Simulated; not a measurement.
SnSe in space group Pnma (No. 62; Sn on 4c, Se on 4c) is relaxed with r²SCAN in a plane-wave PAW code. What lattice parameters of the conventional cell result?

a = 8.682 Å, b = 4.077 Å, c = 6.406 Å.

Give the free coordinates with the occupied sites.

In one choice of origin and axes:

| atom | site | symmetry | x | y | z |
|---|---|---|---|---|---|
| Sn | 4c | .m. | 0.0074 | 0.7500 | 0.2324 |
| Se | 4c | .m. | 0.1787 | 0.2500 | 0.4084 |

Is it a metal or does it have a gap at this level?

A gap of 0.94 eV, indirect.

Measured, for comparison: gap (eV) 0.91 [compiled measured gap; temperature not stated; as given in Manish Kothakonda, Aaron D. Kaplan, Eric B. Isaacs et al., ACS Materials Au (2022), arXiv:2208.02841] against 0.94 (0.90 with spin–orbit coupling); HSE06 1.11. The calculation is for a static lattice.

The cell was relaxed with r²SCAN under the symmetry of its start. The volume moved by 45 % from the start of the relaxation. Scalar-relativistic: spin–orbit coupling is off unless named, which matters more the heavier the elements.

Potentials: the later of the program's two PAW sets.
